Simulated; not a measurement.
Bulk modulus and its pressure derivative give the pressure that a small compression needs; a soft, simple solid makes a sensitive pressure gauge, a stiff one a good anvil or seat.

The reference row is MgO. Hydrostatic compression by 2 % of the volume (V₀/V = 1.0204), no change of phase.

Levels of theory: B₀, B₀′: r²SCAN, Birch–Murnaghan fit of energy against volume; volume per atom: r²SCAN, relaxed cell.

Runs started from generated or typed cells of the structure named: MgO; LiNbO3. Not checked to be the ambient phase: Rb2NaRhF6 (Fm-3m, cF40). No claim is made that these are known or stable phases: SiO2 (I-42d, tI12). Spin–orbit coupling is left out unless named.

The figures follow from the printed values by these rules: linear estimate = B₀ × compression; P = (B₀/B₀′)[(V₀/V)^B₀′ − 1]; modulus under load = B₀ + B₀′P; relative pressure = P/P_ref.

| crystal | B₀ (GPa) | B₀′ | V (Å³/atom) | measured B₀ (GPa) | linear estimate (GPa) | Murnaghan pressure (GPa) | modulus there (GPa) | pressure (relative) |
|---|---|---|---|---|---|---|---|---|
| MgO (rock salt), reference | 167 | 4.1 | 9.29 | 170 | 3.3 | 3.516 | 181 | 1.00 |
| Rb2NaRhF6 (Fm-3m, cF40) | 48.8 | 5.7 | 15.18 | – | 0.98 | 1.044 | 54.8 | 0.30 |
| SiO2 (I-42d, tI12) | 23.7 | 2.4 | 14.91 | – | 0.47 | 0.4904 | 24.9 | 0.139 |
| LiNbO3 | 112 | 5.6 | 10.58 | – | 2.2 | 2.395 | 125 | 0.37 |
| LiF (rock salt) | 77.4 | 4.2 | 7.94 | 76.3 | 1.5 | 1.631 | 84.3 | 0.46 |

Check the column «pressure (relative)» against the rules: one row is wrong. Find and correct it.

The row of LiNbO3 shows 0.37. From its own inputs, relative pressure: 2.395/3.516 = 0.68. The other rows agree with the rules.

With the correction: Ranking by relative pressure, highest first: MgO (1.00 ± 0.050), LiNbO3 (0.68 ± 0.034), LiF (0.46 ± 0.023), Rb2NaRhF6 (Fm-3m, cF40) (0.30 ± 0.015), SiO2 (I-42d, tI12) (0.139 ± 0.0070). The ± follows from allowances picked for this note (B₀ 5 %, B₀′ 0.4), carried to first order and added in quadrature, each row's own inputs moving alone; ≈ joins neighbours closer than their two ± added in quadrature.

B₀, computed minus measured: MgO −2 %, LiF +1 %.

B₀′ is the least certain number of such a fit, often by half a unit. Where several phases of a formula are at hand, those over 0.1 eV/atom above the lowest were not drawn (by r²SCAN where it compared them, else by the largest value; a layered or molecular lowest phase counts only with a dispersion term); other phases could lie lower still. Rows were sampled with a lean to familiar crystals, related or not, whatever their agreement with measurement; tables with many equal figures were not kept. Limits of the draw: no layered crystals, B₀′ of 2 to 8; no unfamiliar magnets, and cubic perovskites only if shown or known to be stable. As a rule kept out of such tables: 4f compounds, open-shell compounds run without a Hubbard term, cells found unstable in the tests at hand, cells close to a higher symmetry, and runs set to a pressure or over 12 % in volume from the crystal's fullest run. A dash marks a value that is not given here.

A measured value of the kinds listed is shown where the reference table holds a checked lead value of that kind for the structure, not marked there as doubtful, approximate or recalled, whatever its agreement with ours; values from the Materials Project, the COD, web pages and sources after 2024 are not used, and direct gaps only where our runs find the gap direct. Measured values: MgO B₀ (static lattice; 0 K value with the zero-point phonon effect removed), LiF B₀ (static lattice; 0 K value with the zero-point phonon effect removed), as given in Mejia-Rodriguez et al. 2018, arXiv:1807.09216.
